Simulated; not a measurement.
**C4H8: geometry at several levels**

Aim: geometry at several levels, for C4H8, with the cost of each level.

Method: the levels named in each step.

## (1) Starting point

Bond lengths: C1–C2 1.316 Å, C3–C4 1.316 Å, C1–H5 1.078 Å, C1–H6 1.078 Å, C2–H7 1.078 Å, C2–H8 1.078 Å, C3–H9 1.078 Å, C3–H10 1.078 Å, C4–H11 1.078 Å, C4–H12 1.078 Å. Angles: C1–C2–H7 122.1°, C1–C2–H8 122.1°, H7–C2–H8 115.8°, C2–C1–H5 122.1°, C2–C1–H6 121.8°, H5–C1–H6 116.1°, C3–C4–H11 122.1°, C3–C4–H12 122.0°, H11–C4–H12 115.9°, C4–C3–H9 122.0°, C4–C3–H10 122.0°, H9–C3–H10 116.0°.

As a file:

```xyz
12

C    -0.5399   -0.8234    1.8009
C     0.7671   -0.9037    1.9364
C    -0.3080    0.4068   -2.3009
C     0.0807    1.3203   -1.4366
H    -1.0059   -0.6132    0.8521
H    -1.2072   -0.9629    2.6356
H     1.2320   -1.1116    2.8861
H     1.4386   -0.7682    1.1043
H    -0.9565    0.6430   -3.1290
H     0.0035   -0.6223   -2.2241
H     0.7260    1.0860   -0.6061
H    -0.2303    2.3491   -1.5155
```

## (2) A rough first relaxation, PBE-D4/def2-SVP

Contents of input.yaml:

```yaml
crystal:
  periodic: [false, false, false]
  atoms:
    - { symbol: C, position_ang: [-0.53985, -0.82341, 1.80091] }
    - { symbol: C, position_ang: [0.76711, -0.90367, 1.93635] }
    - { symbol: C, position_ang: [-0.30797, 0.40677, -2.30094] }
    - { symbol: C, position_ang: [0.0807, 1.32032, -1.43659] }
    - { symbol: H, position_ang: [-1.00588, -0.61324, 0.85209] }
    - { symbol: H, position_ang: [-1.20725, -0.96288, 2.63558] }
    - { symbol: H, position_ang: [1.23195, -1.11155, 2.88613] }
    - { symbol: H, position_ang: [1.43863, -0.76819, 1.10426] }
    - { symbol: H, position_ang: [-0.9565, 0.64296, -3.12896] }
    - { symbol: H, position_ang: [0.00347, -0.62234, -2.22414] }
    - { symbol: H, position_ang: [0.72604, 1.08604, -0.60613] }
    - { symbol: H, position_ang: [-0.23035, 2.34915, -1.51555] }
basis:
  gaussian: { orbitals: def2-SVP }
hamiltonian:
  xc: pbe
  dispersion: d4
relax:
  f_tol: 0.03
  max_steps: 200
```

Started as:

```
dft run input.yaml --threads 4 --pin off --max-ram 10240MiB --backend cpu --events-out ev --progress --plain --runs-dir out
```

The runs that follow: Relaxation, HF/STO-3G; Relaxation, HF/6-31G*; Relaxation, LDA/def2-SVP; Relaxation, PBE-D4/def2-SVP.

**Question.** What will these runs give? Wanted: C1–C2 at PBE-D4/def2-SVP; C3–C4 at PBE-D4/def2-SVP.

**Answer**, as computed:

| quantity | value |
| --- | --- |
| C1–C2 at PBE-D4/def2-SVP | 1.341 Å |
| C3–C4 at PBE-D4/def2-SVP | 1.341 Å |

What this shows: The C–C distance spreads over 0.035 Å, from HF/STO-3G (shortest) to PBE-D4/def2-SVP. The geometry at PBE-D4/def2-SVP gives a rotational constant A of 0.49299 cm⁻¹ for the commonest isotopes; measured is 0.499 cm⁻¹ (2.5 K; “Infrared spectra of C2H4 dimer and trimer”, 2018, arxiv:1802.03626), a miss of -1.2 %. Ground-state constants hold zero-point motion. The misses by level: HF/STO-3G +3.4 % (8.6 s); HF/6-31G* +1.7 % (58 s); LDA/def2-SVP -0.2 % (18 s); PBE-D4/def2-SVP -1.2 % (32 s).

**Sources of the measured values.**

From “Infrared spectra of C2H4 dimer and trimer”, 2018, arxiv:1802.03626, for the gas of C4H8 at 2.5 K: rotational constant 0.499 cm⁻¹.

Timing: 5 timed runs behind this (inputs of 12 atoms) needed 2.8 to 17 s of wall time each (median 8.8 s), on 4 threads of Arm Neoverse V2. Among them: LDA/def2-SVP relaxation, 5.3 s; PBE-D4/def2-SVP relaxation, 8.8 s. The times give a sense of scale, and aren't a controlled comparison. The hosts were shared, so the times are rough. The program was a development build.
